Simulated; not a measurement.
Rock-salt RbF, treated with Hartree–Fock (PAW).

Numerical settings: plane-wave cutoff 460 eV, 8×8×8 k mesh, Fermi–Dirac smearing 0.01 eV, scalar-relativistic PAW data made under PBE.

Equation-of-state points:

| V (Å³/atom) | E − E_lowest (meV/atom) | P (GPa) |
|---|---|---|
| 23.010 | 5.24 | 1.471 |
| 23.616 | 1.14 | 0.684 |
| 24.016 | 0.00 | 0.222 |
| 24.827 | 0.92 | -0.581 |
| 25.433 | 4.07 | -1.085 |

Problem. Estimate the bulk modulus from the pressures at 24.016 and 24.827 Å³/atom, and compare it with a fit to all energies.

Solution. B = −V dP/dV. Between V = 24.016 and 24.827 Å³/atom, dP/dV = (-0.581 − (0.222))/(24.827 − 24.016) = -0.990 GPa per Å³/atom; at the midpoint 24.422 Å³/atom this gives B ≈ 24.2 GPa. The third-order Birch–Murnaghan fit gives V0 = 24.234 Å³/atom, B0 = 25.2 GPa, B′ = 5.0, which lies 4 % above that estimate.

Measured, for comparison: bulk modulus 30.1 GPa (4 K, zero-point motion not removed; as tabulated in Doll and Stoll (1998), arXiv:cond-mat/9801031). Computed (rounded) less measured: bulk modulus -16 %.

Computed values are for the static lattice.

The program is a code for electronic structure.
